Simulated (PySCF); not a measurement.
# UB3LYP/STO-3G run of CN (SMILES [C]#N)

What is the vertical doublet–quartet gap of CN at UB3LYP/STO-3G? Input form: a Python script.

The calculation is run with PySCF 2.14.0.

20 further runs of the same task are left out: 6 that didn't finish, 14 set aside as unsound or not needed.

## (1) The system as given

The species is CN (2 atoms), meant as a doublet with charge 0. SMILES: `[C]#N`. Geometry: relaxed at PBE0-D4/def2-TZVP.

Bond lengths: C1–N2 1.160 Å.

## (2) A single-point energy at UB3LYP/STO-3G

The input, input.py:

```python
from pyscf import gto, dft

mol = gto.M(
    atom='''
C      0.495600    -0.160400     0.255200
N     -0.495600     0.160400    -0.255200
''',
    verbose=4,
    spin=1,
    basis='sto-3g',
    max_memory=1860,
)

mf = dft.UKS(mol)
mf.xc = 'b3lyp'
mf.grids.level = 5
mf.conv_tol = 1e-10
mf.kernel()
if not mf.converged:
    mf = mf.newton().run(mf.mo_coeff, mf.mo_occ)

energy = mf.e_tot
print(f'total energy: {energy:.8f} hartree')
```

Run with:

```console
$ OMP_NUM_THREADS=1 python input.py
```

The log of the run:

```text
PySCF version 2.14.0

[INPUT] num. atoms = 2
[INPUT] num. electrons = 13
[INPUT] charge = 0
[INPUT] spin (= nelec alpha-beta = 2S) = 1
[INPUT] symmetry False subgroup None
[INPUT] Mole.unit = angstrom
[INPUT] Symbol           X                Y                Z      unit          X                Y                Z       unit  Magmom
[INPUT]  1 C      0.495600000000  -0.160400000000   0.255200000000 AA    0.936548267334  -0.303112070380   0.482258106989 Bohr   0.0
[INPUT]  2 N     -0.495600000000   0.160400000000  -0.255200000000 AA   -0.936548267334   0.303112070380  -0.482258106989 Bohr   0.0

nuclear repulsion = 19.1577415813587
number of shells = 6
number of NR pGTOs = 30
number of NR cGTOs = 10
basis = sto-3g
ecp = {}

******** <class 'pyscf.dft.uks.UKS'> ********
method = UKS
initial guess = minao
damping factor = 0
level_shift factor = 0
DIIS = <class 'pyscf.scf.diis.CDIIS'>
diis_start_cycle = 1
diis_space = 8
diis_damp = 0
SCF conv_tol = 1e-10
SCF conv_tol_grad = None
SCF max_cycles = 50
direct_scf = True
direct_scf_tol = 1e-13
number electrons alpha = 7  beta = 6
XC library pyscf.dft.libxc version 7.0.0
    S. Lehtola, C. Steigemann, M. J.T. Oliveira, and M. A.L. Marques.,  SoftwareX 7, 1–5 (2018)
XC functionals = b3lyp
    P. J. Stephens, F. J. Devlin, C. F. Chabalowski, and M. J. Frisch.,  J. Phys. Chem. 98, 11623 (1994)
radial grids:
    Treutler-Ahlrichs [JCP 102, 346 (1995); DOI:10.1063/1.469408] (M4) radial grids

becke partition: Becke, JCP 88, 2547 (1988); DOI:10.1063/1.454033
pruning grids: <function nwchem_prune>
grids dens level: 5
symmetrized grids: False
atomic radii adjust function: <function treutler_atomic_radii_adjust>
small_rho_cutoff = 0
Set gradient conv threshold to 1e-05
tot grids = 85096
init E= -91.7033987254754
[... the frontier-level lines of each cycle are left out ...]

cycle= 1 E= -91.4450147014067  delta_E= 0.258  |g|= 0.315  |ddm|= 1.68
cycle= 2 E= -90.8531231985247  delta_E= 0.592  |g|= 1.08  |ddm|=  1.3
cycle= 3 E= -91.499763754592  delta_E= -0.647  |g|= 0.0204  |ddm|= 1.07
cycle= 4 E= -91.5001139145667  delta_E= -0.00035  |g|= 0.0075  |ddm|= 0.0375
cycle= 5 E= -91.5001986889252  delta_E= -8.48e-05  |g|= 0.00381  |ddm|= 0.0207
cycle= 6 E= -91.5002375832116  delta_E= -3.89e-05  |g|= 0.000735  |ddm|= 0.0253
cycle= 7 E= -91.5002383652643  delta_E= -7.82e-07  |g|= 0.000218  |ddm|= 0.00241
cycle= 8 E= -91.500238397734  delta_E= -3.25e-08  |g|= 2.07e-05  |ddm|= 0.000372
cycle= 9 E= -91.5002383979968  delta_E= -2.63e-10  |g|= 1.87e-06  |ddm|= 3.35e-05
cycle= 10 E= -91.5002383979988  delta_E= -2e-12  |g|= 5.22e-08  |ddm|= 2.55e-06
Extra cycle  E= -91.5002383979987  delta_E= 7.11e-14  |g|= 1.7e-07  |ddm|= 1.99e-07
converged SCF energy = -91.5002383979987  <S^2> = 0.755953  2S+1 = 2.0059442
total energy: -91.50023840 hartree
```

Run time: 2.1 s. Hardware: 1 thread of Arm Neoverse V1, shared host; peak memory 0.15 GiB.

## (3) The quartet at the same level

The input, input.py:

```python
from pyscf import gto, dft

system = gto.Mole()
system.atom = '''
C      0.936548    -0.303112     0.482258
N     -0.936548     0.303112    -0.482258
'''
system.basis = 'sto-3g'
system.max_memory = 1860
system.spin = 3
system.verbose = 4
system.unit = 'bohr'
system.build()

calc0 = dft.UKS(system)
calc0.xc = 'b3lyp'
calc0.grids.level = 5
calc0.conv_tol = 1e-10
calc0.kernel()
if not calc0.converged:
    calc0 = calc0.newton().run(calc0.mo_coeff, calc0.mo_occ)

e_tot = calc0.e_tot
print(f'total energy: {e_tot:.8f} hartree')
```

Run with:

```console
$ OMP_NUM_THREADS=1 python input.py
```

The log of the run:

```text
PySCF version 2.14.0

[INPUT] num. atoms = 2
[INPUT] num. electrons = 13
[INPUT] charge = 0
[INPUT] spin (= nelec alpha-beta = 2S) = 3
[INPUT] symmetry False subgroup None
[INPUT] Mole.unit = bohr
[INPUT] Symbol           X                Y                Z      unit          X                Y                Z       unit  Magmom
[INPUT]  1 C      0.495599858533  -0.160399962756   0.255199943384 AA    0.936548000000  -0.303112000000   0.482258000000 Bohr   0.0
[INPUT]  2 N     -0.495599858533   0.160399962756  -0.255199943384 AA   -0.936548000000   0.303112000000  -0.482258000000 Bohr   0.0

nuclear repulsion = 19.1577467360367
number of shells = 6
number of NR pGTOs = 30
number of NR cGTOs = 10
basis = sto-3g
ecp = {}

******** <class 'pyscf.dft.uks.UKS'> ********
method = UKS
initial guess = minao
damping factor = 0
level_shift factor = 0
DIIS = <class 'pyscf.scf.diis.CDIIS'>
diis_start_cycle = 1
diis_space = 8
diis_damp = 0
SCF conv_tol = 1e-10
SCF conv_tol_grad = None
SCF max_cycles = 50
direct_scf = True
direct_scf_tol = 1e-13
number electrons alpha = 8  beta = 5
XC library pyscf.dft.libxc version 7.0.0
    S. Lehtola, C. Steigemann, M. J.T. Oliveira, and M. A.L. Marques.,  SoftwareX 7, 1–5 (2018)
XC functionals = b3lyp
    P. J. Stephens, F. J. Devlin, C. F. Chabalowski, and M. J. Frisch.,  J. Phys. Chem. 98, 11623 (1994)
radial grids:
    Treutler-Ahlrichs [JCP 102, 346 (1995); DOI:10.1063/1.469408] (M4) radial grids

becke partition: Becke, JCP 88, 2547 (1988); DOI:10.1063/1.454033
pruning grids: <function nwchem_prune>
grids dens level: 5
symmetrized grids: False
atomic radii adjust function: <function treutler_atomic_radii_adjust>
small_rho_cutoff = 0
Set gradient conv threshold to 1e-05
tot grids = 85096
init E= -91.7033993053339

[... the frontier-level lines of each cycle are left out ...]



cycle= 1 E= -91.2201604794662  delta_E= 0.483  |g|= 0.121  |ddm|= 1.96


cycle= 2 E= -91.1929474330792  delta_E= 0.0272  |g|= 0.236  |ddm|= 0.471


cycle= 3 E= -91.2319494305142  delta_E= -0.039  |g|= 0.0261  |ddm|= 0.371


cycle= 4 E= -91.232523135527  delta_E= -0.000574  |g|= 0.00817  |ddm|= 0.0413


cycle= 5 E= -91.232623293944  delta_E= -0.0001  |g|= 0.00133  |ddm|= 0.0288


cycle= 6 E= -91.2326291352043  delta_E= -5.84e-06  |g|= 0.000305  |ddm|= 0.00804


cycle= 7 E= -91.2326294619731  delta_E= -3.27e-07  |g|= 3.09e-05  |ddm|= 0.00171


cycle= 8 E= -91.232629463444  delta_E= -1.47e-09  |g|= 1.38e-06  |ddm|= 0.00011


cycle= 9 E= -91.2326294634588  delta_E= -1.49e-11  |g|= 4.68e-07  |ddm|= 1.43e-05


Extra cycle  E= -91.2326294634608  delta_E= -1.99e-12  |g|= 3.06e-07  |ddm|= 4.53e-06
converged SCF energy = -91.2326294634608  <S^2> = 3.7518576  2S+1 = 4.0009287
total energy: -91.23262946 hartree
```

It took 1.9 s on 1 thread of Arm Neoverse V1, shared host; peak memory 0.15 GiB.

## (4) What came out

At UB3LYP/STO-3G:

| quantity | value |
| --- | --- |
| doublet: total energy | -91.50024 Eh |
| doublet: dipole moment | 1.03 D |
| doublet: HOMO energy (highest over α and β) | -8.75 eV |
| doublet: LUMO energy (lowest over α and β) | -4.09 eV |
| doublet: ⟨S²⟩ | 0.756 |
| quartet: total energy | -91.23263 Eh |
| quartet: dipole moment | 0.97 D |
| quartet: HOMO energy (highest over α and β) | -1.17 eV |
| quartet: ⟨S²⟩ | 3.752 |
| vertical energy of the quartet above the doublet | 7.282 eV |

At this shape the quartet lies 7.28 eV (703 kJ/mol) above the doublet. In a minimal basis such a difference can be off by several eV, whatever the method.
